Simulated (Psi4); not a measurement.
# HF/6-311+G(d,p) run of C3H3N (acrylonitrile)

What is the vertical ionisation energy of C3H3N (acrylonitrile) at HF/6-311+G**? 

Program for the calculation: Psi4 1.11.

2 further runs of the same task are left out: 2 set aside as unsound or not needed. Runs told in other sessions of the task aren't counted.

**Measured values to compare with.**

NIST CCCBDB quotes, for the gas: dipole moment 3.87 D.

The results are compared with them further down.

## 1. The system as given

The species is C3H3N (7 atoms), meant as a singlet with charge 0. As SMILES, `C=CC#N`. The shape is that of a PBE0-D4/def2-TZVP optimisation.

Bond lengths: C1–C2 1.329 Å, C2–C3 1.423 Å, C3–N4 1.152 Å, C1–H5 1.083 Å, C1–H6 1.083 Å, C2–H7 1.085 Å. Angles: C1–C2–C3 122.7°, C2–C3–N4 178.9°, C1–C2–H7 121.5°, C3–C2–H7 115.8°, C2–C1–H5 121.6°, C2–C1–H6 120.6°, H5–C1–H6 117.9°.

## 2. Energy and forces at HF/6-311+G(d,p)

input.json reads:

```json
{
 "schema_name": "qcschema_input",
 "schema_version": 1,
 "molecule": {
  "schema_name": "qcschema_molecule",
  "schema_version": 2,
  "symbols": ["C", "C", "C", "N", "H", "H", "H"],
  "geometry": [-1.02203948, 1.56762231, -0.66246239, 0.70218443, 0.19883698, 0.54690564, 0.7810616, -2.48665281, 0.41352877, 0.87894942, -4.65959219, 0.33142017, -2.46539339, 0.69294367, -1.82037318, -1.02139697, 3.60826196, -0.51496927, 2.14663439, 1.07856119, 1.70595026],
  "molecular_charge": 0,
  "molecular_multiplicity": 1,
  "fix_symmetry": "c1"
 },
 "driver": "gradient",
 "model": {
  "method": "hf",
  "basis": "6-311+G**"
 },
 "keywords": {
  "puream": true,
  "e_convergence": 1e-09,
  "d_convergence": 1e-08,
  "scf_type": "pk",
  "scf_properties": ["MULLIKEN_CHARGES", "WIBERG_LOWDIN_INDICES", "LOWDIN_CHARGES"]
 }
}
```

Launch:

```sh
$ psi4 --qcschema input.json -n 1 --memory 2200MB
```

stdout:

```text
[...]
  Running in c1 symmetry.
[...]
  Nuclear repulsion =   90.529370688285738
[...]
  Multiplicity = 1
[...]
  Nalpha       = 14
  Nbeta        = 14
[...]
    Number of basis functions: 106
[...]
   @RHF iter   1:  -169.71325211366144   -1.09609e+00   3.96518e-03 DIIS/ADIIS
[...]
   @RHF iter  12:  -169.80973089217252   -5.65308e-11   9.41381e-09 DIIS
[...]
    Orbital Energies [Eh]
    ---------------------
    Doubly Occupied:
       1A    -15.579378     2A    -11.294267     3A    -11.284863
       4A    -11.282329     5A     -1.232410     6A     -1.105615
       7A     -0.889803     8A     -0.731477     9A     -0.664927
      10A     -0.587935    11A     -0.556864    12A     -0.523816
      13A     -0.474566    14A     -0.400189
[...]
  @RHF Final Energy:  -169.80973089217252
   => Energetics <=
    Nuclear Repulsion Energy =             90.5293706882857379
    One-Electron Energy =                -407.4613274331401271
    Two-Electron Energy =                 147.1222258526818791
    Total Energy =                       -169.8097308921725244
[...]
 Multipole Moments:
 ------------------------------------------------------------------------------------
     Multipole            Electronic (a.u.)      Nuclear  (a.u.)        Total (a.u.)
 ------------------------------------------------------------------------------------
 L = 1.  Multiply by 2.5417464519 to convert [e a0] to [Debye]
 Dipole X            :          0.8957549           -1.1285732           -0.2328183
 Dipole Y            :         -2.8874392            4.5956901            1.7082510
 Dipole Z            :          0.4716624           -0.5253293           -0.0536669
 Magnitude           :                                                    1.7248785
[...]
  Mulliken Charges: (a.u.)
   Center  Symbol    Alpha    Beta     Spin     Total
       1     C     3.14918  3.14918  0.00000 -0.29836
       2     C     2.90755  2.90755  0.00000  0.18489
       3     C     3.03376  3.03376  0.00000 -0.06752
       4     N     3.66138  3.66138  0.00000 -0.32275
       5     H     0.41750  0.41750  0.00000  0.16499
       6     H     0.41923  0.41923  0.00000  0.16154
       7     H     0.41139  0.41139  0.00000  0.17721
   Total alpha = 14.00000, Total beta = 14.00000, Total charge = -0.00000
  Lowdin Charges: (a.u.)
[...]
  -Total Gradient:
     Atom            X                  Y                   Z
    ------   -----------------  -----------------  -----------------
       1       -0.003395779609     0.003737788912    -0.002306114931
       2        0.002190085063    -0.022352973968     0.000046657967
       3       -0.002542531385     0.067706678044     0.002949709857
       4        0.002538176615    -0.055524013616    -0.002071403402
       5       -0.004019054420    -0.002916014522    -0.003261445272
       6        0.000040157475     0.006078524003     0.000471878083
       7        0.005188946260     0.003270011145     0.004170717698
[...]
```

The result, in JSON:

```text
{
 "driver": "gradient",
 "model": {
  "method": "hf",
  "basis": "6-311+G**"
 },
 "success": true,
 "return_result": [-0.0033957796089776893, 0.003737788912141521, -0.00230611493113117, 0.0021900850633332636, -0.022352973967722928, 4.665796706941616e-05, -0.0025425313846772837, 0.06770667804432884, 0.0029497098573691774, 0.0025381766151394147, -0.055524013615786405, -0.002071403401653113, -0.004019054419847151, -0.002916014522095306, -0.0032614452721086984, 4.01574751374271e-05, 0.0060785240031728804, 0.00047187808318968974, 0.005188946259932908, 0.003270011145350221, 0.0041707176975430416],
 "properties": {
  "calcinfo_nbasis": 106,
  "calcinfo_nmo": 106,
  "calcinfo_nalpha": 14,
  "calcinfo_nbeta": 14,
  "calcinfo_natom": 7,
  "nuclear_repulsion_energy": 90.52937068828574,
  "return_energy": -169.80973089217252,
  "return_gradient": [-0.0033957796089776893, 0.003737788912141521, -0.00230611493113117, 0.0021900850633332636, -0.022352973967722928, 4.665796706941616e-05, -0.0025425313846772837, 0.06770667804432884, 0.0029497098573691774, 0.0025381766151394147, -0.055524013615786405, -0.002071403401653113, -0.004019054419847151, -0.002916014522095306, -0.0032614452721086984, 4.01574751374271e-05, 0.0060785240031728804, 0.00047187808318968974, 0.005188946259932908, 0.003270011145350221, 0.0041707176975430416],
  "scf_one_electron_energy": -407.4613274331401,
  "scf_two_electron_energy": 147.12222585268188,
  "scf_dipole_moment": [-0.23281832921689294, 1.7082509761601479, -0.05366692206296236],
  "scf_total_energy": -169.80973089217252,
  "scf_total_gradient": [-0.0033957796089776893, 0.003737788912141521, -0.00230611493113117, 0.0021900850633332636, -0.022352973967722928, 4.665796706941616e-05, -0.0025425313846772837, 0.06770667804432884, 0.0029497098573691774, 0.0025381766151394147, -0.055524013615786405, -0.002071403401653113, -0.004019054419847151, -0.002916014522095306, -0.0032614452721086984, 4.01574751374271e-05, 0.0060785240031728804, 0.00047187808318968974, 0.005188946259932908, 0.003270011145350221, 0.0041707176975430416],
  "scf_iterations": 12
 }
}
```

Wall time 6 s (1 thread of AMD EPYC 9R45 (Zen 5), shared host); peak memory 0.43 GiB.

## 3. The doublet cation: a single-point energy at UHF/6-311+G(d,p)

c3h3n.xyz reads:

```xyz
7
C3H3N
C     -0.540840     0.829550    -0.350560
C      0.371580     0.105220     0.289410
C      0.413320    -1.315880     0.218830
N      0.465120    -2.465750     0.175380
H     -1.304630     0.366690    -0.963300
H     -0.540500     1.909410    -0.272510
H      1.135950     0.570750     0.902750
```

c3h3n.py reads:

```python
import psi4

psi4.set_memory('2200 MB')
psi4.set_num_threads(1)
psi4.core.set_output_file('psi4.out', False)

with open('c3h3n.xyz') as f:
    atoms = ''.join(f.readlines()[2:])
m = psi4.geometry('1 2\n' + atoms + 'symmetry c1')

options = {'reference': 'uhf', 'puream': True, 'e_convergence': 1e-09, 'd_convergence': 1e-08, 'scf_type': 'pk', 'maxiter': 100}
psi4.set_options(options)

E, wfn = psi4.energy("hf/6-311+G**", return_wfn=True)
psi4.oeprop(wfn, "MULLIKEN_CHARGES", "QUADRUPOLE", "MAYER_INDICES", title="HF")
print(f'total energy {E:.8f} hartree = {E * 27.211386:.5f} eV')
```

Launch:

```sh
$ python c3h3n.py
```

psi4.out (excerpt; [...] marks lines left out):

```text
[...]
  Running in c1 symmetry.
[...]
  Nuclear repulsion =   90.529370654291583
[...]
  Multiplicity = 2
[...]
  Nalpha       = 14
  Nbeta        = 13
[...]
    Number of basis functions: 106
[...]
   @UHF iter   1:  -169.37135045007614   -7.54192e-01   3.15543e-03 ADIIS/DIIS
[...]
   @UHF iter  21:  -169.45911288608372   -1.80478e-11   7.55128e-09 DIIS
[...]
   @S^2 Observed:                9.391843106E-01
[...]
  @UHF Final Energy:  -169.45911288608372
   => Energetics <=
    Nuclear Repulsion Energy =             90.5293706542915828
    One-Electron Energy =                -399.8705889886851423
    Two-Electron Energy =                 139.8821054483098294
    Total Energy =                       -169.4591128860837159
  UHF NO Occupations:
  HONO-2 :   12  A 1.9790077
  HONO-1 :   13  A 1.9269147
  HONO-0 :   14  A 1.0000000
  LUNO+0 :   15  A 0.0730853
  LUNO+1 :   16  A 0.0209923
[...]
 Multipole Moments:
 ------------------------------------------------------------------------------------
     Multipole            Electronic (a.u.)      Nuclear  (a.u.)        Total (a.u.)
 ------------------------------------------------------------------------------------
 L = 1.  Multiply by 2.5417464519 to convert [e a0] to [Debye]
 Dipole X            :          0.6574899           -1.1285732           -0.4710834
 Dipole Y            :         -2.1690364            4.5956901            2.4266538
 Dipole Z            :          0.3426199           -0.5253293           -0.1827094
 Magnitude           :                                                    2.4786994
 L = 2.  Multiply by 1.3450342976 to convert [e a0^2] to [Debye ang]
 Quadrupole XX       :        -41.0512721           28.0170503          -13.0342219
 Quadrupole XY       :         42.0431530          -43.8182673           -1.7751143
[...]
  Mulliken Charges: (a.u.)
   Center  Symbol    Alpha    Beta     Spin     Total
       1     C     3.31873  2.79967  0.51906 -0.11840
       2     C     2.98625  2.56391  0.42234  0.44984
       3     C     2.71179  3.37834 -0.66655 -0.09013
       4     N     3.94059  3.11248  0.82811 -0.05306
       5     H     0.35046  0.38352 -0.03307  0.26602
       6     H     0.34715  0.38666 -0.03950  0.26619
       7     H     0.34503  0.37543 -0.03039  0.27954
   Total alpha = 14.00000, Total beta = 13.00000, Total charge =  1.00000
  Mayer Bond Indices:
[...]
```

On the terminal:

```text
total energy -169.45911289 hartree = -4611.21733 eV
```

Run time: 3.9 s. Hardware: 1 thread of AMD EPYC 9R45 (Zen 5), shared host; peak memory 0.43 GiB.

## 4. Summary of results

At HF/6-311+G**:

| quantity | value |
| --- | --- |
| singlet C3H3N: total energy | -169.80973 Eh |
| singlet C3H3N: dipole moment | 4.38 D |
| singlet C3H3N: HOMO energy | -10.89 eV |
| singlet C3H3N: LUMO energy | 1.52 eV |
| singlet C3H3N: HOMO–LUMO gap | 12.41 eV |
| singlet C3H3N: largest force on an atom | 3.487 eV/Å |
| doublet cation: total energy | -169.45911 Eh |
| doublet cation: HOMO energy (highest over α and β) | -19.48 eV |
| doublet cation: LUMO energy (lowest over α and β) | -8.37 eV |
| doublet cation: ⟨S²⟩ | 0.939 |
| vertical ionisation energy (to the doublet cation) | 9.541 eV |

What this shows: Removing an electron at fixed nuclei costs 9.54 eV (921 kJ/mol). Mulliken charges (singlet C3H3N) run from -0.32 on N4 to +0.18 on C2; in a basis this large or diffuse they mean little. At HF/6-311+G**: The measured dipole moment is 3.87 D (NIST CCCBDB); the computed value is 0.51 D (13 %) too high. ⟨S²⟩ (doublet cation) is 0.94 where a pure doublet has 0.75: the reference is spin-contaminated.
